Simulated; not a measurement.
# AlSiH3 (triplet): PBE, r2SCAN, PBE0, B3LYP, BHLYP, CAM-B3LYP over a scan of the distance Al1–H4 along a hydrogen transfer, cc-pVTZ, part 2 of 3

Gaussian basis; cc-pVTZ, all electrons in the functionals. Earlier steps stand in the parts before.

**12. PBE0, 1.586 Å**

in.yaml reads:

```yaml
crystal:
  periodic: [false, false, false]
  atoms:
    - {symbol: Al, position_ang: [-1.871050, 0.000000, 0.000000]}
    - {symbol: H, position_ang: [-2.663973, 1.373384, 0.000000]}
    - {symbol: H, position_ang: [-2.663973, -1.373384, 0.000000]}
    - {symbol: H, position_ang: [-0.285202, 0.000000, 0.000000]}
    - {symbol: Si, position_ang: [1.998950, 0.000000, 0.000000]}
basis:
  gaussian: {orbitals: cc-pVTZ}
magnetization: {spin_polarized: true, initial_magnetization: 2}
hamiltonian: {xc: {name: PBE0}}
output: {forces: true, orbitals: {seedname: orbitals}}
```

On the command line:

```
> dft run in.yaml --threads 2 --pin off --events-out ev --progress --plain --max-ram 24576MiB --backend cuda --devices 0, --max-vram 18GiB
```

The log of the run (excerpt; [...] marks lines left out):

```text
Functional definition: PBE0
  name "PBE0"
  cite "Adamo & Barone, J. Chem. Phys. 110, 6158 (1999) doi:10.1063/1.478522"
  cite "Perdew, Burke & Ernzerhof, Phys. Rev. Lett. 77, 3865 (1996) doi:10.1103/PhysRevLett.77.3865"
  parent pbe
[...]
749 factors; their error is unknown
[...]
mean field -14513.16518538 eV, -533.3489831862 hartree, gradient 3.1e-5 eV, S^2 2.006793; 2 other end points of the search recorded, 0 dependent functions left out
[...]
Atom 1 at    -2.663973     1.373384     0.000000 Å, force     0.122611     0.019169     0.000000 eV/Å
Atom 2 at    -2.663973    -1.373384     0.000000 Å, force     0.122611    -0.019169     0.000000 eV/Å
Atom 3 at    -0.285202     0.000000     0.000000 Å, force     0.773936    -0.000000    -0.000000 eV/Å
Atom 4 at     1.998950     0.000000     0.000000 Å, force    -0.598729     0.000000     0.000000 eV/Å
Dipole moment:    -0.332881    -0.000000    -0.000000 e Å
```

Wall time 17 s (1 × H100 (card shared with other runs) with 2 threads of AMD EPYC 7R13, shared host); peak host memory 0.78 GiB.

From the report: ⟨S²⟩ of the determinant 2.007 (pure triplet: 2.00).

The fields below are evaluated on a grid from the run's orbitals.

Frontier orbitals at PBE0/cc-pVTZ (alpha spin), with the share of their density that lies nearest to each atom:

```
orbital  energy (eV)                     lies on
   HOMO        -5.18            Si5 93 %; H4 6 %
   LUMO        -2.54  Si5 72 %; H4 16 %; Al1 6 %
```

ELF in a plane through or near 5 of the atoms.

Ten even steps from ' ' (0.00) to '@' (1.00):
```
                                                        
                                                        
                ..--==::                                
              --%%@@@@@@**            ....::....        
              ##@@@@@@@@%%..          ::====--::..      
            ==@@@@@@@@@@@@--        ..++######++--      
            **@@@@@@@@@@@@::..::..  ::##%%@@%%##==..    
            ==@@@@@@@@@@**::==%%**..::##%%@@%%%%++..    
              ==%%@@++::....##@@@@++::++....--**++..    
                ::--  ##**..**@@@@##::..****..--==..    
                ::--  ####..**@@@@##::..**##..--==..    
            ..==%%@@++::::..##@@@@++::++::::==**++..    
            ==@@@@@@@@@@++::==%%**..::##%%%%%%%%++..    
            **@@@@@@@@@@@@::......  ::##%%@@%%##++..    
            ==@@@@@@@@@@@@--        ..++######++--      
              ##@@@@@@@@%%..          ::====--::..      
              --%%@@@@@@**              ..::....        
                ..--==--                                
                                                        
                                                        
```
The map spans 11.4 Å across and 7.9 Å up, centred on the molecule. Atoms in the plane (x, y in Å): Al1 (-0.8, 0.0), H2 (-1.6, 1.4), H3 (-1.6, -1.4), H4 (0.8, 0.0), Si5 (3.1, 0.0).

On the surface of density 0.002 e/bohr³ the electrostatic potential runs from -0.54 V near Si5 to 4.10 V near Al1.

The spin density lies nearest to Si5 93 %; H4 7 %.

**13. PBE0, 1.706 Å**

in.yaml reads:

```yaml
crystal:
  periodic: [false, false, false]
  atoms:
    - {symbol: Al, position_ang: [-1.873135, 0.000000, 0.000000]}
    - {symbol: H, position_ang: [-2.666058, 1.373384, 0.000000]}
    - {symbol: H, position_ang: [-2.666058, -1.373384, 0.000000]}
    - {symbol: H, position_ang: [-0.167135, 0.000000, 0.000000]}
    - {symbol: Si, position_ang: [1.996865, 0.000000, 0.000000]}
basis:
  gaussian: {orbitals: cc-pVTZ}
magnetization: {spin_polarized: true, initial_magnetization: 2}
hamiltonian: {xc: {name: PBE0}}
output: {forces: true, orbitals: {seedname: orbitals}}
```

The command is unchanged.

The log of the run (excerpt; [...] marks lines left out):

```text
Functional definition: PBE0
  name "PBE0"
  cite "Adamo & Barone, J. Chem. Phys. 110, 6158 (1999) doi:10.1063/1.478522"
  cite "Perdew, Burke & Ernzerhof, Phys. Rev. Lett. 77, 3865 (1996) doi:10.1103/PhysRevLett.77.3865"
  parent pbe
[...]
749 factors; their error is unknown
[...]
mean field -14513.18420503 eV, -533.3496821453 hartree, gradient 2.5e-5 eV, S^2 2.007291; 2 other end points of the search recorded, 0 dependent functions left out
[...]
Atom 1 at    -2.666058     1.373384     0.000000 Å, force     0.175150     0.017311    -0.000000 eV/Å
Atom 2 at    -2.666058    -1.373384     0.000000 Å, force     0.175150    -0.017311    -0.000000 eV/Å
Atom 3 at    -0.167135     0.000000     0.000000 Å, force    -0.354722     0.000000    -0.000000 eV/Å
Atom 4 at     1.996865     0.000000     0.000000 Å, force    -0.686896    -0.000000    -0.000000 eV/Å
Dipole moment:    -0.454330    -0.000000    -0.000000 e Å
```

Wall time 5.5 s (1 × H100 (card shared with other runs) with 2 threads of AMD EPYC 7R13, shared host); peak host memory 0.79 GiB.

From the report: ⟨S²⟩ of the determinant 2.007 (pure triplet: 2.00).

From 1.586 Å: -0.4 kcal/mol.

**14. PBE0, 1.948 Å**

in.yaml reads:

```yaml
crystal:
  periodic: [false, false, false]
  atoms:
    - {symbol: Al, position_ang: [-1.877333, 0.000000, 0.000000]}
    - {symbol: H, position_ang: [-2.670257, 1.373384, 0.000000]}
    - {symbol: H, position_ang: [-2.670257, -1.373384, 0.000000]}
    - {symbol: H, position_ang: [0.070667, 0.000000, 0.000000]}
    - {symbol: Si, position_ang: [1.992667, 0.000000, 0.000000]}
basis:
  gaussian: {orbitals: cc-pVTZ}
magnetization: {spin_polarized: true, initial_magnetization: 2}
hamiltonian: {xc: {name: PBE0}}
output: {orbitals: {seedname: orbitals}}
```

The command is unchanged.

The log of the run (excerpt; [...] marks lines left out):

```text
Functional definition: PBE0
  name "PBE0"
  cite "Adamo & Barone, J. Chem. Phys. 110, 6158 (1999) doi:10.1063/1.478522"
  cite "Perdew, Burke & Ernzerhof, Phys. Rev. Lett. 77, 3865 (1996) doi:10.1103/PhysRevLett.77.3865"
  parent pbe
[...]
749 factors; their error is unknown
[...]
mean field -14512.95366551 eV, -533.3412099740 hartree, gradient 1.2e-5 eV, S^2 2.008682; 2 other end points of the search recorded, 0 dependent functions left out
reference -14512.95369931 eV, -533.3412112164 hartree; 16, 14 occupied and 94, 96 virtual orbitals, 749 factors
Total energy: -14512.95369931 eV, -533.3412112164 hartree
```

Run time: 12 s. Hardware: 1 × H100 (card shared with other runs) with 2 threads of AMD EPYC 7R13, shared host; peak host memory 0.78 GiB.

From the report: ⟨S²⟩ of the determinant 2.009 (pure triplet: 2.00).

From 1.586 Å: +4.9 kcal/mol.

**15. PBE0, 2.189 Å**

in.yaml reads:

```yaml
crystal:
  periodic: [false, false, false]
  atoms:
    - {symbol: Al, position_ang: [-1.881515, 0.000000, 0.000000]}
    - {symbol: H, position_ang: [-2.674439, 1.373384, 0.000000]}
    - {symbol: H, position_ang: [-2.674439, -1.373384, 0.000000]}
    - {symbol: H, position_ang: [0.307485, 0.000000, 0.000000]}
    - {symbol: Si, position_ang: [1.988485, 0.000000, 0.000000]}
basis:
  gaussian: {orbitals: cc-pVTZ}
magnetization: {spin_polarized: true, initial_magnetization: 2}
hamiltonian: {xc: {name: PBE0}}
output: {forces: true, orbitals: {seedname: orbitals}}
```

Same command.

The log of the run (excerpt; [...] marks lines left out):

```text
Functional definition: PBE0
  name "PBE0"
  cite "Adamo & Barone, J. Chem. Phys. 110, 6158 (1999) doi:10.1063/1.478522"
  cite "Perdew, Burke & Ernzerhof, Phys. Rev. Lett. 77, 3865 (1996) doi:10.1103/PhysRevLett.77.3865"
  parent pbe
[...]
749 factors; their error is unknown
[...]
mean field -14512.55204320 eV, -533.3264506264 hartree, gradient 3.8e-6 eV, S^2 2.011727; 13 other end points of the search recorded, 0 dependent functions left out
[...]
Atom 1 at    -2.674439     1.373384     0.000000 Å, force     0.368634     0.057266    -0.000000 eV/Å
Atom 2 at    -2.674439    -1.373384     0.000000 Å, force     0.368634    -0.057266    -0.000000 eV/Å
Atom 3 at     0.307485     0.000000     0.000000 Å, force    -2.045598     0.000000    -0.000000 eV/Å
Atom 4 at     1.988485     0.000000     0.000000 Å, force    -0.203749    -0.000000     0.000000 eV/Å
Dipole moment:    -0.910592    -0.000000     0.000000 e Å
```

Run time: 12 s. Hardware: 1 × H100 (card shared with other runs) with 2 threads of AMD EPYC 7R13, shared host; peak host memory 0.79 GiB.

From the report: ⟨S²⟩ of the determinant 2.012 (pure triplet: 2.00).

From 1.586 Å: +14.1 kcal/mol.

**16. PBE0, 2.430 Å**

in.yaml reads:

```yaml
crystal:
  periodic: [false, false, false]
  atoms:
    - {symbol: Al, position_ang: [-1.885697, 0.000000, 0.000000]}
    - {symbol: H, position_ang: [-2.678620, 1.373384, 0.000000]}
    - {symbol: H, position_ang: [-2.678620, -1.373384, 0.000000]}
    - {symbol: H, position_ang: [0.544303, 0.000000, 0.000000]}
    - {symbol: Si, position_ang: [1.984303, 0.000000, 0.000000]}
basis:
  gaussian: {orbitals: cc-pVTZ}
magnetization: {spin_polarized: true, initial_magnetization: 2}
hamiltonian: {xc: {name: PBE0}}
output: {forces: true, orbitals: {seedname: orbitals}}
```

Same command.

The log of the run (excerpt; [...] marks lines left out):

```text
Functional definition: PBE0
  name "PBE0"
  cite "Adamo & Barone, J. Chem. Phys. 110, 6158 (1999) doi:10.1063/1.478522"
  cite "Perdew, Burke & Ernzerhof, Phys. Rev. Lett. 77, 3865 (1996) doi:10.1103/PhysRevLett.77.3865"
  parent pbe
[...]
749 factors; their error is unknown
[...]
mean field -14512.06966505 eV, -533.3087235563 hartree, gradient 5.1e-6 eV, S^2 2.045947; 15 other end points of the search recorded, 0 dependent functions left out
[...]
WARN: the results are in doubt because the forces break the atoms' symmetry
[...]
Atom 1 at    -2.678620     1.373384     0.000000 Å, force    -0.217687     0.174543     0.000000 eV/Å
Atom 2 at    -2.678620    -1.373384     0.000000 Å, force    -0.085691    -0.224514     0.000000 eV/Å
Atom 3 at     0.544303     0.000000     0.000000 Å, force    -2.285021    -0.515404     0.000000 eV/Å
Atom 4 at     1.984303     0.000000     0.000000 Å, force     2.301143     0.266545    -0.000000 eV/Å
Dipole moment:    -0.070310    -0.090297    -0.000000 e Å
In doubt: the forces break the atoms' symmetry
```

Run time: 19 s. Hardware: 1 × H100 (card shared with other runs) with 2 threads of AMD EPYC 7R13, shared host; peak host memory 0.8 GiB.

From the report: ⟨S²⟩ of the determinant 2.046 (pure triplet: 2.00). Mind the lines of doubt at the end of the log.

From 1.586 Å: +25.3 kcal/mol.

**17. B3LYP, 1.586 Å**

in.yaml reads:

```yaml
crystal:
  periodic: [false, false, false]
  atoms:
    - {symbol: Al, position_ang: [-1.871050, 0.000000, 0.000000]}
    - {symbol: H, position_ang: [-2.663973, 1.373384, 0.000000]}
    - {symbol: H, position_ang: [-2.663973, -1.373384, 0.000000]}
    - {symbol: H, position_ang: [-0.285202, 0.000000, 0.000000]}
    - {symbol: Si, position_ang: [1.998950, 0.000000, 0.000000]}
basis:
  gaussian: {orbitals: cc-pVTZ}
magnetization: {spin_polarized: true, initial_magnetization: 2}
hamiltonian: {xc: {name: B3LYP}}
```

The command is unchanged.

The log of the run (excerpt; [...] marks lines left out):

```text
Functional definition: B3LYP
  name "B3LYP"
  cite "Stephens, Devlin, Chabalowski & Frisch, J. Phys. Chem. 98, 11623 (1994) doi:10.1021/j100096a001"
  cite "Becke, Phys. Rev. A 38, 3098 (1988) doi:10.1103/PhysRevA.38.3098"
  cite "Lee, Yang & Parr, Phys. Rev. B 37, 785 (1988) doi:10.1103/PhysRevB.37.785"
  cite "Vosko, Wilk & Nusair, Can. J. Phys. 58, 1200 (1980) doi:10.1139/p80-159"
[...]
749 factors; their error is unknown
[...]
mean field -14521.12431964 eV, -533.6414759754 hartree, gradient 1.3e-5 eV, S^2 2.004417; 2 other end points of the search recorded, 0 dependent functions left out
reference -14521.12457764 eV, -533.6414854565 hartree; 16, 14 occupied and 94, 96 virtual orbitals, 749 factors
Total energy: -14521.12457764 eV, -533.6414854565 hartree
```

Run time: 13 s. Hardware: 1 × H100 (card shared with other runs) with 2 threads of AMD EPYC 7R13, shared host; peak host memory 0.78 GiB.

From the report: ⟨S²⟩ of the determinant 2.004 (pure triplet: 2.00).

**18. B3LYP, 1.706 Å**

in.yaml reads:

```yaml
crystal:
  periodic: [false, false, false]
  atoms:
    - {symbol: Al, position_ang: [-1.873135, 0.000000, 0.000000]}
    - {symbol: H, position_ang: [-2.666058, 1.373384, 0.000000]}
    - {symbol: H, position_ang: [-2.666058, -1.373384, 0.000000]}
    - {symbol: H, position_ang: [-0.167135, 0.000000, 0.000000]}
    - {symbol: Si, position_ang: [1.996865, 0.000000, 0.000000]}
basis:
  gaussian: {orbitals: cc-pVTZ}
magnetization: {spin_polarized: true, initial_magnetization: 2}
hamiltonian: {xc: {name: B3LYP}}
```

The command is unchanged.

The log of the run (excerpt; [...] marks lines left out):

```text
Functional definition: B3LYP
  name "B3LYP"
  cite "Stephens, Devlin, Chabalowski & Frisch, J. Phys. Chem. 98, 11623 (1994) doi:10.1021/j100096a001"
  cite "Becke, Phys. Rev. A 38, 3098 (1988) doi:10.1103/PhysRevA.38.3098"
  cite "Lee, Yang & Parr, Phys. Rev. B 37, 785 (1988) doi:10.1103/PhysRevB.37.785"
  cite "Vosko, Wilk & Nusair, Can. J. Phys. 58, 1200 (1980) doi:10.1139/p80-159"
[...]
749 factors; their error is unknown
[...]
mean field -14521.12115309 eV, -533.6413596068 hartree, gradient 2.8e-5 eV, S^2 2.004698; 2 other end points of the search recorded, 0 dependent functions left out
reference -14521.12141009 eV, -533.6413690510 hartree; 16, 14 occupied and 94, 96 virtual orbitals, 749 factors
Total energy: -14521.12141009 eV, -533.6413690510 hartree
```

It took 6 s on 1 × H100 (card shared with other runs) with 2 threads of AMD EPYC 7R13, shared host; peak host memory 0.78 GiB.

From the report: ⟨S²⟩ of the determinant 2.005 (pure triplet: 2.00).

From 1.586 Å: +0.1 kcal/mol.

**19. B3LYP, 1.948 Å**

in.yaml reads:

```yaml
crystal:
  periodic: [false, false, false]
  atoms:
    - {symbol: Al, position_ang: [-1.877333, 0.000000, 0.000000]}
    - {symbol: H, position_ang: [-2.670257, 1.373384, 0.000000]}
    - {symbol: H, position_ang: [-2.670257, -1.373384, 0.000000]}
    - {symbol: H, position_ang: [0.070667, 0.000000, 0.000000]}
    - {symbol: Si, position_ang: [1.992667, 0.000000, 0.000000]}
basis:
  gaussian: {orbitals: cc-pVTZ}
magnetization: {spin_polarized: true, initial_magnetization: 2}
hamiltonian: {xc: {name: B3LYP}}
```

The command is unchanged.

The log of the run (excerpt; [...] marks lines left out):

```text
Functional definition: B3LYP
  name "B3LYP"
  cite "Stephens, Devlin, Chabalowski & Frisch, J. Phys. Chem. 98, 11623 (1994) doi:10.1021/j100096a001"
  cite "Becke, Phys. Rev. A 38, 3098 (1988) doi:10.1103/PhysRevA.38.3098"
  cite "Lee, Yang & Parr, Phys. Rev. B 37, 785 (1988) doi:10.1103/PhysRevB.37.785"
  cite "Vosko, Wilk & Nusair, Can. J. Phys. 58, 1200 (1980) doi:10.1139/p80-159"
[...]
749 factors; their error is unknown
[...]
mean field -14520.85747773 eV, -533.6316697158 hartree, gradient 1.5e-5 eV, S^2 2.005521; 10 other end points of the search recorded, 0 dependent functions left out
reference -14520.85773191 eV, -533.6316790567 hartree; 16, 14 occupied and 94, 96 virtual orbitals, 749 factors
Total energy: -14520.85773191 eV, -533.6316790567 hartree
```

Run time: 20 s. Hardware: 1 × H100 (card shared with other runs) with 2 threads of AMD EPYC 7R13, shared host; peak host memory 0.8 GiB.

From the report: ⟨S²⟩ of the determinant 2.006 (pure triplet: 2.00).

From 1.586 Å: +6.2 kcal/mol.

**20. B3LYP, 2.189 Å**

in.yaml reads:

```yaml
crystal:
  periodic: [false, false, false]
  atoms:
    - {symbol: Al, position_ang: [-1.881515, 0.000000, 0.000000]}
    - {symbol: H, position_ang: [-2.674439, 1.373384, 0.000000]}
    - {symbol: H, position_ang: [-2.674439, -1.373384, 0.000000]}
    - {symbol: H, position_ang: [0.307485, 0.000000, 0.000000]}
    - {symbol: Si, position_ang: [1.988485, 0.000000, 0.000000]}
basis:
  gaussian: {orbitals: cc-pVTZ}
magnetization: {spin_polarized: true, initial_magnetization: 2}
hamiltonian: {xc: {name: B3LYP}}
```

The command is unchanged.

The log of the run (excerpt; [...] marks lines left out):

```text
Functional definition: B3LYP
  name "B3LYP"
  cite "Stephens, Devlin, Chabalowski & Frisch, J. Phys. Chem. 98, 11623 (1994) doi:10.1021/j100096a001"
  cite "Becke, Phys. Rev. A 38, 3098 (1988) doi:10.1103/PhysRevA.38.3098"
  cite "Lee, Yang & Parr, Phys. Rev. B 37, 785 (1988) doi:10.1103/PhysRevB.37.785"
  cite "Vosko, Wilk & Nusair, Can. J. Phys. 58, 1200 (1980) doi:10.1139/p80-159"
[...]
749 factors; their error is unknown
[...]
mean field -14520.45284289 eV, -533.6167996599 hartree, gradient 5.9e-6 eV, S^2 2.006987; 14 other end points of the search recorded, 0 dependent functions left out
reference -14520.45309182 eV, -533.6168088077 hartree; 16, 14 occupied and 94, 96 virtual orbitals, 749 factors
Total energy: -14520.45309182 eV, -533.6168088077 hartree
```

It took 14 s on 1 × H100 (card shared with other runs) with 2 threads of AMD EPYC 7R13, shared host; peak host memory 0.78 GiB.

From the report: ⟨S²⟩ of the determinant 2.007 (pure triplet: 2.00).

From 1.586 Å: +15.5 kcal/mol.

**21. B3LYP, 2.430 Å**

in.yaml reads:

```yaml
crystal:
  periodic: [false, false, false]
  atoms:
    - {symbol: Al, position_ang: [-1.885697, 0.000000, 0.000000]}
    - {symbol: H, position_ang: [-2.678620, 1.373384, 0.000000]}
    - {symbol: H, position_ang: [-2.678620, -1.373384, 0.000000]}
    - {symbol: H, position_ang: [0.544303, 0.000000, 0.000000]}
    - {symbol: Si, position_ang: [1.984303, 0.000000, 0.000000]}
basis:
  gaussian: {orbitals: cc-pVTZ}
magnetization: {spin_polarized: true, initial_magnetization: 2}
hamiltonian: {xc: {name: B3LYP}}
```

Same command.

The log of the run (excerpt; [...] marks lines left out):

```text
Functional definition: B3LYP
  name "B3LYP"
  cite "Stephens, Devlin, Chabalowski & Frisch, J. Phys. Chem. 98, 11623 (1994) doi:10.1021/j100096a001"
  cite "Becke, Phys. Rev. A 38, 3098 (1988) doi:10.1103/PhysRevA.38.3098"
  cite "Lee, Yang & Parr, Phys. Rev. B 37, 785 (1988) doi:10.1103/PhysRevB.37.785"
  cite "Vosko, Wilk & Nusair, Can. J. Phys. 58, 1200 (1980) doi:10.1139/p80-159"
[...]
749 factors; their error is unknown
[...]
mean field -14520.04231490 eV, -533.6017130344 hartree, gradient 2.5e-6 eV, S^2 2.025002; 9 other end points of the search recorded, 0 dependent functions left out
reference -14520.04257292 eV, -533.6017225164 hartree; 16, 14 occupied and 94, 96 virtual orbitals, 749 factors
Total energy: -14520.04257292 eV, -533.6017225164 hartree
```

Wall time 15 s (1 × H100 (card shared with other runs) with 2 threads of AMD EPYC 7R13, shared host); peak host memory 0.8 GiB.

From the report: ⟨S²⟩ of the determinant 2.025 (pure triplet: 2.00).

From 1.586 Å: +25.0 kcal/mol.

**22. BHLYP, 1.586 Å**

in.yaml reads:

```yaml
crystal:
  periodic: [false, false, false]
  atoms:
    - {symbol: Al, position_ang: [-1.871050, 0.000000, 0.000000]}
    - {symbol: H, position_ang: [-2.663973, 1.373384, 0.000000]}
    - {symbol: H, position_ang: [-2.663973, -1.373384, 0.000000]}
    - {symbol: H, position_ang: [-0.285202, 0.000000, 0.000000]}
    - {symbol: Si, position_ang: [1.998950, 0.000000, 0.000000]}
basis:
  gaussian: {orbitals: cc-pVTZ}
magnetization: {spin_polarized: true, initial_magnetization: 2}
hamiltonian: {xc: {name: BHLYP}}
```

Same command.

The log of the run (excerpt; [...] marks lines left out):

```text
Functional definition: BHLYP
  name "BHLYP"
  cite "Becke, J. Chem. Phys. 98, 1372 (1993) doi:10.1063/1.464304"
  cite "Becke, Phys. Rev. A 38, 3098 (1988) doi:10.1103/PhysRevA.38.3098"
  cite "Lee, Yang & Parr, Phys. Rev. B 37, 785 (1988) doi:10.1103/PhysRevB.37.785"
[...]
788 factors; their error is unknown
[...]
mean field -14519.92253518 eV, -533.5973112108 hartree, gradient 1.7e-5 eV, S^2 2.006468; 2 other end points of the search recorded, 0 dependent functions left out
reference -14519.92271065 eV, -533.5973176592 hartree; 16, 14 occupied and 94, 96 virtual orbitals, 788 factors
Total energy: -14519.92271065 eV, -533.5973176592 hartree
```

It took 19 s on 1 × H100 (card shared with other runs) with 2 threads of AMD EPYC 7R13, shared host; peak host memory 0.78 GiB.

From the report: ⟨S²⟩ of the determinant 2.006 (pure triplet: 2.00).

**23. BHLYP, 1.706 Å**

in.yaml reads:

```yaml
crystal:
  periodic: [false, false, false]
  atoms:
    - {symbol: Al, position_ang: [-1.873135, 0.000000, 0.000000]}
    - {symbol: H, position_ang: [-2.666058, 1.373384, 0.000000]}
    - {symbol: H, position_ang: [-2.666058, -1.373384, 0.000000]}
    - {symbol: H, position_ang: [-0.167135, 0.000000, 0.000000]}
    - {symbol: Si, position_ang: [1.996865, 0.000000, 0.000000]}
basis:
  gaussian: {orbitals: cc-pVTZ}
magnetization: {spin_polarized: true, initial_magnetization: 2}
hamiltonian: {xc: {name: BHLYP}}
```

Launched as before.

The log of the run (excerpt; [...] marks lines left out):

```text
Functional definition: BHLYP
  name "BHLYP"
  cite "Becke, J. Chem. Phys. 98, 1372 (1993) doi:10.1063/1.464304"
  cite "Becke, Phys. Rev. A 38, 3098 (1988) doi:10.1103/PhysRevA.38.3098"
  cite "Lee, Yang & Parr, Phys. Rev. B 37, 785 (1988) doi:10.1103/PhysRevB.37.785"
[...]
788 factors; their error is unknown
[...]
mean field -14519.88644233 eV, -533.5959848232 hartree, gradient 2.9e-5 eV, S^2 2.006861; 2 other end points of the search recorded, 0 dependent functions left out
reference -14519.88661731 eV, -533.5959912536 hartree; 16, 14 occupied and 94, 96 virtual orbitals, 788 factors
Total energy: -14519.88661731 eV, -533.5959912536 hartree
```

Wall time 5.5 s (1 × H100 (card shared with other runs) with 2 threads of AMD EPYC 7R13, shared host); peak host memory 0.78 GiB.

From the report: ⟨S²⟩ of the determinant 2.007 (pure triplet: 2.00).

From 1.586 Å: +0.8 kcal/mol.

[end of part 2 of 3]
